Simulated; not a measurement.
With PBEsol (plane waves, PAW), Li in the bcc (W type) structure (Im-3m) relaxes to a = 3.434 Å.

Electronic character: metallic (no gap).

An equation-of-state fit gives a bulk modulus of 13.7 GPa. The relaxed-ion elastic constants in GPa are C11 = 14.6, C12 = 13.2, C44 = 11.2. The phonon dispersion is stable (no imaginary branch).

Measured, for comparison: a (Å) 3.449 [static lattice; 0 K; as given in Gábor I. Csonka, John P. Perdew, Adrienn Ruzsinszky et al., Physical Review B (2009), arXiv:0903.4037] against 3.434; B₀ (GPa) 13.8 [static lattice; 0 K; as given in H. Levämäki, M. P. J. Punkkinen, K. Kokko et al., Physical Review B (2014), arXiv:1402.3671] against 13.7; C11 (GPa) 14.7 [temperature not stated; as given in arXiv:1601.06701] against 14.6. The calculation is for a static lattice.

The cell was relaxed with PBEsol under the symmetry of its start. As this level gives no gap, shear constants depend on the k-mesh and smearing (Fermi–Dirac, 0.1 eV here). As this level gives no gap, phonon frequencies hold no LO–TO term and depend on the k-mesh and smearing (Fermi–Dirac, 0.1 eV here).

Potentials: the earlier of the program's two PAW sets. The files were generated under PBE; for other functionals the program regenerates the frozen cores, and for LDA and PBEsol the local potential too.
